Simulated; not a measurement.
# B2 (triplet): PBE, BLYP, r2SCAN, B97M-V, PBE0, B3LYP over vertical spin and charge gaps, def2-QZVPP

Aim: run B2 (triplet) with these functionals over vertical spin and charge gaps, and hold them against the top wave-function level at the same points.

The runs use an electronic-structure code, Gaussian basis; def2-QZVPP, all electrons in the functionals.

Plan: PBE, BLYP, r2SCAN, B97M-V, PBE0, B3LYP, at charge 0, triplet; charge 0, singlet; charge 0, quintet; charge 1, doublet; charge 1, quartet.

2 further runs of the same task are left out: 2 set aside as unsound or not needed.

### Step 1. What is computed

The geometry is a PBE0/def2-TZVP stationary point (not a proven minimum).

2 atoms, charge 0, spin multiplicity 3.

Atoms are counted from 1 here; the program's logs count them from 0.

Bond lengths: B1–B2 1.562 Å.

No dispersion term is added; B97M-V holds VV10 nonlocal correlation. B3LYP takes the VWN-RPA correlation.

The geometry shown and the zero of energy belong to the point charge 0, triplet. The yardstick, UCCSD(T), and other wave-function levels (R restricted, U unrestricted, valence and pair active spaces) come from earlier runs.

### Step 2. PBE, charge 0, triplet

The input, in.yaml:

```yaml
crystal:
  periodic: [false, false, false]
  atoms:
    - {symbol: B, position_ang: [0.000000, 0.000000, 0.000000]}
    - {symbol: B, position_ang: [0.000000, 0.000000, 1.561787]}
basis:
  gaussian: {orbitals: "def2-QZVPP.json"}
magnetization: {spin_polarized: true, initial_magnetization: 2}
hamiltonian: {xc: {name: PBE}}
output: {orbitals: {seedname: orbitals}}
```

On the command line:

```console
dft run in.yaml --threads 1 --pin off --events-out ev --progress --plain --max-ram 2393MiB
```

Standard output (excerpt; [...] marks lines left out):

```text
Functional definition: PBE
  name "PBE"
  cite "Perdew, Burke & Ernzerhof, Phys. Rev. Lett. 77, 3865 (1996) doi:10.1103/PhysRevLett.77.3865"
  parent pbe
[...]
386 factors; their error is unknown
[...]
mean field -1342.89541007 eV, -49.3504960729 hartree, gradient 8.0e-6 eV, S^2 2.548162; 11 other end points of the search recorded, 0 dependent functions left out
reference -1342.89544904 eV, -49.3504975051 hartree; 6, 4 occupied and 108, 110 virtual orbitals, 386 factors
Total energy: -1342.89544904 eV, -49.3504975051 hartree
```

Run time: 7 s. Hardware: 1 thread of Arm Neoverse V2, shared host.

From the report: ⟨S²⟩ of the determinant 2.548 (pure triplet: 2.00). The determinant is far from a pure spin state, so its energy mixes those of several spin states (harmless only where they are near-degenerate, as at dissociation).

### Step 3. PBE, charge 0, singlet

in.yaml: that of step 2 with these lines changed.

```diff
@@ -7,3 +7,3 @@
   gaussian: {orbitals: "def2-QZVPP.json"}
-magnetization: {spin_polarized: true, initial_magnetization: 2}
+magnetization: {spin_polarized: true, initial_magnetization: 0}
 hamiltonian: {xc: {name: PBE}}
```

Launched as before.

Standard output (excerpt; [...] marks lines left out):

```text
Functional definition: PBE
  name "PBE"
  cite "Perdew, Burke & Ernzerhof, Phys. Rev. Lett. 77, 3865 (1996) doi:10.1103/PhysRevLett.77.3865"
  parent pbe
[...]
386 factors; their error is unknown
[...]
mean field -1342.67458088 eV, -49.3423807500 hartree, gradient 2.4e-5 eV, S^2 1.531431; 16 other end points of the search recorded, 0 dependent functions left out
reference -1342.67461752 eV, -49.3423820962 hartree; 5, 5 occupied and 109, 109 virtual orbitals, 386 factors
Total energy: -1342.67461752 eV, -49.3423820962 hartree
```

Wall time 11 s (1 thread of Arm Neoverse V2, shared host).

From the report: ⟨S²⟩ of the determinant 1.531 (pure singlet: 0.00). The determinant is far from a pure spin state, so its energy mixes those of several spin states (harmless only where they are near-degenerate, as at dissociation).

From charge 0, triplet: +5.1 kcal/mol.

### Step 4. PBE, charge 0, quintet

in.yaml: that of step 3 with these lines changed.

```diff
@@ -7,3 +7,3 @@
   gaussian: {orbitals: "def2-QZVPP.json"}
-magnetization: {spin_polarized: true, initial_magnetization: 0}
+magnetization: {spin_polarized: true, initial_magnetization: 4}
 hamiltonian: {xc: {name: PBE}}
```

The command is unchanged.

Standard output (excerpt; [...] marks lines left out):

```text
Functional definition: PBE
  name "PBE"
  cite "Perdew, Burke & Ernzerhof, Phys. Rev. Lett. 77, 3865 (1996) doi:10.1103/PhysRevLett.77.3865"
  parent pbe
[...]
386 factors; their error is unknown
[...]
mean field -1342.87600038 eV, -49.3497827799 hartree, gradient 1.4e-6 eV, S^2 6.000823; 0 other end points of the search recorded, 0 dependent functions left out
reference -1342.87604376 eV, -49.3497843740 hartree; 7, 3 occupied and 107, 111 virtual orbitals, 386 factors
Total energy: -1342.87604376 eV, -49.3497843740 hartree
```

Wall time 1 s (1 thread of Arm Neoverse V2, shared host).

From the report: ⟨S²⟩ of the determinant 6.001 (pure quintet: 6.00).

From charge 0, triplet: +0.4 kcal/mol.

### Step 5. PBE, charge 1, doublet

in.yaml: that of step 4 with these lines changed.

```diff
@@ -7,3 +7,4 @@
   gaussian: {orbitals: "def2-QZVPP.json"}
-magnetization: {spin_polarized: true, initial_magnetization: 4}
+total_charge: 1
+magnetization: {spin_polarized: true, initial_magnetization: 1}
 hamiltonian: {xc: {name: PBE}}
```

Same command.

Standard output (excerpt; [...] marks lines left out):

```text
Functional definition: PBE
  name "PBE"
  cite "Perdew, Burke & Ernzerhof, Phys. Rev. Lett. 77, 3865 (1996) doi:10.1103/PhysRevLett.77.3865"
  parent pbe
[...]
386 factors; their error is unknown
[...]
mean field -1333.02816984 eV, -48.9878816825 hartree, gradient 1.6e-5 eV, S^2 1.429357; 25 other end points of the search recorded, 0 dependent functions left out
reference -1333.02820895 eV, -48.9878831200 hartree; 5, 4 occupied and 109, 110 virtual orbitals, 386 factors
Total energy: -1333.02820895 eV, -48.9878831200 hartree
```

Run time: 19 s. Hardware: 1 thread of Arm Neoverse V2, shared host.

From the report: ⟨S²⟩ of the determinant 1.429 (pure doublet: 0.75). The determinant is far from a pure spin state, so its energy mixes those of several spin states (harmless only where they are near-degenerate, as at dissociation).

From charge 0, triplet: +227.5 kcal/mol.

### Step 6. PBE, charge 1, quartet

in.yaml: that of step 5 with these lines changed.

```diff
@@ -8,3 +8,3 @@
 total_charge: 1
-magnetization: {spin_polarized: true, initial_magnetization: 1}
+magnetization: {spin_polarized: true, initial_magnetization: 3}
 hamiltonian: {xc: {name: PBE}}
```

Same command.

Standard output (excerpt; [...] marks lines left out):

```text
Functional definition: PBE
  name "PBE"
  cite "Perdew, Burke & Ernzerhof, Phys. Rev. Lett. 77, 3865 (1996) doi:10.1103/PhysRevLett.77.3865"
  parent pbe
[...]
386 factors; their error is unknown
[...]
mean field -1332.96899038 eV, -48.9857068777 hartree, gradient 2.7e-6 eV, S^2 3.766434; 9 other end points of the search recorded, 0 dependent functions left out
reference -1332.96903501 eV, -48.9857085179 hartree; 6, 3 occupied and 108, 111 virtual orbitals, 386 factors
Total energy: -1332.96903501 eV, -48.9857085179 hartree
```

Wall time 4.9 s (1 thread of Arm Neoverse V2, shared host).

From the report: ⟨S²⟩ of the determinant 3.766 (pure quartet: 3.75).

From charge 0, triplet: +228.9 kcal/mol.

### Step 7. BLYP, charge 0, triplet

The input, in.yaml:

```yaml
crystal:
  periodic: [false, false, false]
  atoms:
    - {symbol: B, position_ang: [0.000000, 0.000000, 0.000000]}
    - {symbol: B, position_ang: [0.000000, 0.000000, 1.561787]}
basis:
  gaussian: {orbitals: "def2-QZVPP.json"}
magnetization: {spin_polarized: true, initial_magnetization: 2}
hamiltonian: {xc: {name: BLYP}}
```

The command is unchanged.

Standard output (excerpt; [...] marks lines left out):

```text
Functional definition: BLYP
  name "BLYP"
  cite "Becke, Phys. Rev. A 38, 3098 (1988) doi:10.1103/PhysRevA.38.3098"
  cite "Lee, Yang & Parr, Phys. Rev. B 37, 785 (1988) doi:10.1103/PhysRevB.37.785"
[...]
386 factors; their error is unknown
[...]
mean field -1344.66094286 eV, -49.4153782063 hartree, gradient 2.2e-5 eV, S^2 2.413054; 12 other end points of the search recorded, 0 dependent functions left out
reference -1344.66118820 eV, -49.4153872223 hartree; 6, 4 occupied and 108, 110 virtual orbitals, 386 factors
Total energy: -1344.66118820 eV, -49.4153872223 hartree
```

Run time: 7 s. Hardware: 1 thread of Arm Neoverse V2, shared host.

From the report: ⟨S²⟩ of the determinant 2.413 (pure triplet: 2.00).

### Step 8. BLYP, charge 0, singlet

in.yaml: that of step 7 with these lines changed.

```diff
@@ -7,3 +7,3 @@
   gaussian: {orbitals: "def2-QZVPP.json"}
-magnetization: {spin_polarized: true, initial_magnetization: 2}
+magnetization: {spin_polarized: true, initial_magnetization: 0}
 hamiltonian: {xc: {name: BLYP}}
```

The command is unchanged.

Standard output (excerpt; [...] marks lines left out):

```text
Functional definition: BLYP
  name "BLYP"
  cite "Becke, Phys. Rev. A 38, 3098 (1988) doi:10.1103/PhysRevA.38.3098"
  cite "Lee, Yang & Parr, Phys. Rev. B 37, 785 (1988) doi:10.1103/PhysRevB.37.785"
[...]
386 factors; their error is unknown
[...]
mean field -1344.51213872 eV, -49.4099097550 hartree, gradient 2.2e-5 eV, S^2 1.425648; 19 other end points of the search recorded, 0 dependent functions left out
reference -1344.51238109 eV, -49.4099186618 hartree; 5, 5 occupied and 109, 109 virtual orbitals, 386 factors
Total energy: -1344.51238109 eV, -49.4099186618 hartree
```

Wall time 13 s (1 thread of Arm Neoverse V2, shared host).

From the report: ⟨S²⟩ of the determinant 1.426 (pure singlet: 0.00). The determinant is far from a pure spin state, so its energy mixes those of several spin states (harmless only where they are near-degenerate, as at dissociation).

From charge 0, triplet: +3.4 kcal/mol.

### Step 9. BLYP, charge 0, quintet

in.yaml: that of step 8 with these lines changed.

```diff
@@ -7,3 +7,3 @@
   gaussian: {orbitals: "def2-QZVPP.json"}
-magnetization: {spin_polarized: true, initial_magnetization: 0}
+magnetization: {spin_polarized: true, initial_magnetization: 4}
 hamiltonian: {xc: {name: BLYP}}
```

The command is unchanged.

Standard output (excerpt; [...] marks lines left out):

```text
Functional definition: BLYP
  name "BLYP"
  cite "Becke, Phys. Rev. A 38, 3098 (1988) doi:10.1103/PhysRevA.38.3098"
  cite "Lee, Yang & Parr, Phys. Rev. B 37, 785 (1988) doi:10.1103/PhysRevB.37.785"
[...]
386 factors; their error is unknown
[...]
mean field -1344.45026451 eV, -49.4076359197 hartree, gradient 3.0e-6 eV, S^2 6.001179; 0 other end points of the search recorded, 0 dependent functions left out
reference -1344.45051654 eV, -49.4076451816 hartree; 7, 3 occupied and 107, 111 virtual orbitals, 386 factors
Total energy: -1344.45051654 eV, -49.4076451816 hartree
```

It took 1.1 s on 1 thread of Arm Neoverse V2, shared host.

From the report: ⟨S²⟩ of the determinant 6.001 (pure quintet: 6.00).

From charge 0, triplet: +4.9 kcal/mol.

### Step 10. BLYP, charge 1, doublet

in.yaml: that of step 9 with these lines changed.

```diff
@@ -7,3 +7,4 @@
   gaussian: {orbitals: "def2-QZVPP.json"}
-magnetization: {spin_polarized: true, initial_magnetization: 4}
+total_charge: 1
+magnetization: {spin_polarized: true, initial_magnetization: 1}
 hamiltonian: {xc: {name: BLYP}}
```

The command is unchanged.

Standard output (excerpt; [...] marks lines left out):

```text
Functional definition: BLYP
  name "BLYP"
  cite "Becke, Phys. Rev. A 38, 3098 (1988) doi:10.1103/PhysRevA.38.3098"
  cite "Lee, Yang & Parr, Phys. Rev. B 37, 785 (1988) doi:10.1103/PhysRevB.37.785"
[...]
386 factors; their error is unknown
[...]
mean field -1335.06272038 eV, -49.0626500360 hartree, gradient 1.9e-5 eV, S^2 1.371294; 20 other end points of the search recorded, 0 dependent functions left out
reference -1335.06297848 eV, -49.0626595210 hartree; 5, 4 occupied and 109, 110 virtual orbitals, 386 factors
Total energy: -1335.06297848 eV, -49.0626595210 hartree
```

It took 15 s on 1 thread of Arm Neoverse V2, shared host.

From the report: ⟨S²⟩ of the determinant 1.371 (pure doublet: 0.75). The determinant is far from a pure spin state, so its energy mixes those of several spin states (harmless only where they are near-degenerate, as at dissociation).

From charge 0, triplet: +221.3 kcal/mol.

### Step 11. BLYP, charge 1, quartet

in.yaml: that of step 10 with these lines changed.

```diff
@@ -8,3 +8,3 @@
 total_charge: 1
-magnetization: {spin_polarized: true, initial_magnetization: 1}
+magnetization: {spin_polarized: true, initial_magnetization: 3}
 hamiltonian: {xc: {name: BLYP}}
```

Launched as before.

Standard output (excerpt; [...] marks lines left out):

```text
Functional definition: BLYP
  name "BLYP"
  cite "Becke, Phys. Rev. A 38, 3098 (1988) doi:10.1103/PhysRevA.38.3098"
  cite "Lee, Yang & Parr, Phys. Rev. B 37, 785 (1988) doi:10.1103/PhysRevB.37.785"
[...]
386 factors; their error is unknown
[...]
mean field -1334.83652515 eV, -49.0543375144 hartree, gradient 2.4e-6 eV, S^2 3.755298; 11 other end points of the search recorded, 0 dependent functions left out
reference -1334.83678950 eV, -49.0543472293 hartree; 6, 3 occupied and 108, 111 virtual orbitals, 386 factors
Total energy: -1334.83678950 eV, -49.0543472293 hartree
```

Run time: 7 s. Hardware: 1 thread of Arm Neoverse V2, shared host.

From the report: ⟨S²⟩ of the determinant 3.755 (pure quartet: 3.75).

From charge 0, triplet: +226.6 kcal/mol.

### Step 12. r2SCAN, charge 0, triplet

The input, in.yaml:

```yaml
crystal:
  periodic: [false, false, false]
  atoms:
    - {symbol: B, position_ang: [0.000000, 0.000000, 0.000000]}
    - {symbol: B, position_ang: [0.000000, 0.000000, 1.561787]}
basis:
  gaussian: {orbitals: "def2-QZVPP.json"}
magnetization: {spin_polarized: true, initial_magnetization: 2}
hamiltonian: {xc: {name: r2SCAN}}
```

The command is unchanged.

Standard output (excerpt; [...] marks lines left out):

```text
Functional definition: r2SCAN
  name "r2SCAN"
  cite "Furness, Kaplan, Ning, Perdew & Sun, J. Phys. Chem. Lett. 11, 8208 (2020) doi:10.1021/acs.jpclett.0c02405"
  cite "Furness, Kaplan, Ning, Perdew & Sun, J. Phys. Chem. Lett. 11, 9248 (2020) doi:10.1021/acs.jpclett.0c03077"
  parent r2scan
[...]
386 factors; their error is unknown
[...]
mean field -1344.37887850 eV, -49.4050125320 hartree, gradient 8.6e-6 eV, S^2 2.733685; 8 other end points of the search recorded, 0 dependent functions left out
reference -1344.37889608 eV, -49.4050131781 hartree; 6, 4 occupied and 108, 110 virtual orbitals, 386 factors
Total energy: -1344.37889608 eV, -49.4050131781 hartree
```

Wall time 19 s (1 thread of Arm Neoverse V2, shared host).

From the report: ⟨S²⟩ of the determinant 2.734 (pure triplet: 2.00). The determinant is far from a pure spin state, so its energy mixes those of several spin states (harmless only where they are near-degenerate, as at dissociation).

### Step 13. r2SCAN, charge 0, singlet

in.yaml: that of step 12 with these lines changed.

```diff
@@ -7,3 +7,3 @@
   gaussian: {orbitals: "def2-QZVPP.json"}
-magnetization: {spin_polarized: true, initial_magnetization: 2}
+magnetization: {spin_polarized: true, initial_magnetization: 0}
 hamiltonian: {xc: {name: r2SCAN}}
```

Same command.

Standard output (excerpt; [...] marks lines left out):

```text
Functional definition: r2SCAN
  name "r2SCAN"
  cite "Furness, Kaplan, Ning, Perdew & Sun, J. Phys. Chem. Lett. 11, 8208 (2020) doi:10.1021/acs.jpclett.0c02405"
  cite "Furness, Kaplan, Ning, Perdew & Sun, J. Phys. Chem. Lett. 11, 9248 (2020) doi:10.1021/acs.jpclett.0c03077"
  parent r2scan
[...]
386 factors; their error is unknown
[...]
mean field -1344.23586177 eV, -49.3997567642 hartree, gradient 4.1e-5 eV, S^2 1.748704; 11 other end points of the search recorded, 0 dependent functions left out
reference -1344.23587865 eV, -49.3997573845 hartree; 5, 5 occupied and 109, 109 virtual orbitals, 386 factors
Total energy: -1344.23587865 eV, -49.3997573845 hartree
```

It took 17 s on 1 thread of Arm Neoverse V2, shared host.

From the report: ⟨S²⟩ of the determinant 1.749 (pure singlet: 0.00). The determinant is far from a pure spin state, so its energy mixes those of several spin states (harmless only where they are near-degenerate, as at dissociation).

From charge 0, triplet: +3.3 kcal/mol.

### Step 14. r2SCAN, charge 0, quintet

in.yaml: that of step 13 with these lines changed.

```diff
@@ -7,3 +7,3 @@
   gaussian: {orbitals: "def2-QZVPP.json"}
-magnetization: {spin_polarized: true, initial_magnetization: 0}
+magnetization: {spin_polarized: true, initial_magnetization: 4}
 hamiltonian: {xc: {name: r2SCAN}}
```

Launched as before.

Standard output (excerpt; [...] marks lines left out):

```text
Functional definition: r2SCAN
  name "r2SCAN"
  cite "Furness, Kaplan, Ning, Perdew & Sun, J. Phys. Chem. Lett. 11, 8208 (2020) doi:10.1021/acs.jpclett.0c02405"
  cite "Furness, Kaplan, Ning, Perdew & Sun, J. Phys. Chem. Lett. 11, 9248 (2020) doi:10.1021/acs.jpclett.0c03077"
  parent r2scan
[...]
386 factors; their error is unknown
[...]
mean field -1344.53572159 eV, -49.4107764095 hartree, gradient 1.5e-5 eV, S^2 6.001364; 0 other end points of the search recorded, 0 dependent functions left out
reference -1344.53573945 eV, -49.4107770657 hartree; 7, 3 occupied and 107, 111 virtual orbitals, 386 factors
Total energy: -1344.53573945 eV, -49.4107770657 hartree
```

Run time: 1.9 s. Hardware: 1 thread of Arm Neoverse V2, shared host.

From the report: ⟨S²⟩ of the determinant 6.001 (pure quintet: 6.00).

From charge 0, triplet: -3.6 kcal/mol.

### Step 15. r2SCAN, charge 1, doublet

in.yaml: that of step 14 with these lines changed.

```diff
@@ -7,3 +7,4 @@
   gaussian: {orbitals: "def2-QZVPP.json"}
-magnetization: {spin_polarized: true, initial_magnetization: 4}
+total_charge: 1
+magnetization: {spin_polarized: true, initial_magnetization: 1}
 hamiltonian: {xc: {name: r2SCAN}}
```

The command is unchanged.

Standard output (excerpt; [...] marks lines left out):

```text
Functional definition: r2SCAN
  name "r2SCAN"
  cite "Furness, Kaplan, Ning, Perdew & Sun, J. Phys. Chem. Lett. 11, 8208 (2020) doi:10.1021/acs.jpclett.0c02405"
  cite "Furness, Kaplan, Ning, Perdew & Sun, J. Phys. Chem. Lett. 11, 9248 (2020) doi:10.1021/acs.jpclett.0c03077"
  parent r2scan
[...]
386 factors; their error is unknown
[...]
mean field -1334.54076828 eV, -49.0434686499 hartree, gradient 2.5e-5 eV, S^2 1.567413; 16 other end points of the search recorded, 0 dependent functions left out
reference -1334.54078151 eV, -49.0434691361 hartree; 5, 4 occupied and 109, 110 virtual orbitals, 386 factors
Total energy: -1334.54078151 eV, -49.0434691361 hartree
```

Run time: 24 s. Hardware: 1 thread of Arm Neoverse V2, shared host.

From the report: ⟨S²⟩ of the determinant 1.567 (pure doublet: 0.75). The determinant is far from a pure spin state, so its energy mixes those of several spin states (harmless only where they are near-degenerate, as at dissociation).

From charge 0, triplet: +226.9 kcal/mol.

### Step 16. r2SCAN, charge 1, quartet

in.yaml: that of step 15 with these lines changed.

```diff
@@ -8,3 +8,3 @@
 total_charge: 1
-magnetization: {spin_polarized: true, initial_magnetization: 1}
+magnetization: {spin_polarized: true, initial_magnetization: 3}
 hamiltonian: {xc: {name: r2SCAN}}
```

The command is unchanged.

Standard output (excerpt; [...] marks lines left out):

```text
Functional definition: r2SCAN
  name "r2SCAN"
  cite "Furness, Kaplan, Ning, Perdew & Sun, J. Phys. Chem. Lett. 11, 8208 (2020) doi:10.1021/acs.jpclett.0c02405"
  cite "Furness, Kaplan, Ning, Perdew & Sun, J. Phys. Chem. Lett. 11, 9248 (2020) doi:10.1021/acs.jpclett.0c03077"
  parent r2scan
[...]
386 factors; their error is unknown
[...]
mean field -1334.56505743 eV, -49.0443612598 hartree, gradient 1.9e-6 eV, S^2 3.757555; 9 other end points of the search recorded, 0 dependent functions left out
reference -1334.56507105 eV, -49.0443617605 hartree; 6, 3 occupied and 108, 111 virtual orbitals, 386 factors
Total energy: -1334.56507105 eV, -49.0443617605 hartree
```

Run time: 14 s. Hardware: 1 thread of Arm Neoverse V2, shared host.

From the report: ⟨S²⟩ of the determinant 3.758 (pure quartet: 3.75).

From charge 0, triplet: +226.3 kcal/mol.

### Step 17. B97M-V, charge 0, triplet

The input, in.yaml:

```yaml
crystal:
  periodic: [false, false, false]
  atoms:
    - {symbol: B, position_ang: [0.000000, 0.000000, 0.000000]}
    - {symbol: B, position_ang: [0.000000, 0.000000, 1.561787]}
basis:
  gaussian: {orbitals: "def2-QZVPP.json"}
magnetization: {spin_polarized: true, initial_magnetization: 2}
hamiltonian: {xc: {name: B97M-V}}
```

Launched as before.

Standard output (excerpt; [...] marks lines left out):

```text
Functional definition: B97M-V
  name "B97M-V"
  cite "Mardirossian & Head-Gordon, J. Chem. Phys. 142, 074111 (2015) doi:10.1063/1.4907719"
  cite "Becke, J. Chem. Phys. 107, 8554 (1997) doi:10.1063/1.475007"
  cite "Vydrov & Van Voorhis, J. Chem. Phys. 133, 244103 (2010) doi:10.1063/1.3521275"
  # Of w^i u^j: cxij and so on, Table III.
[...]
  gx(w, u) = cx00 + cx01*u + cx02*u^2 + (cx10 + cx11*u)*w
[...]
  gos(w, u) = cos00 + cos01*u + cos03*u^3 + cos10*w + cos32*w^3*u^2
[...]
      + integral(e_c_pw_mod_opposite_spin*gos(b97_w_opposite, b97_u_opposite)) + vv10(b, c)
386 factors; their error is unknown
[...]
mean field -1345.72366517 eV, -49.4544325307 hartree, gradient 3.6e-5 eV, S^2 2.511246; 9 other end points of the search recorded, 0 dependent functions left out
reference -1345.72372046 eV, -49.4544345626 hartree; 6, 4 occupied and 108, 110 virtual orbitals, 386 factors
Total energy: -1345.72372046 eV, -49.4544345626 hartree
```

Run time: 18 s. Hardware: 1 thread of Arm Neoverse V2, shared host.

From the report: ⟨S²⟩ of the determinant 2.511 (pure triplet: 2.00). The determinant is far from a pure spin state, so its energy mixes those of several spin states (harmless only where they are near-degenerate, as at dissociation).

(Continued in part 2 of 2.)
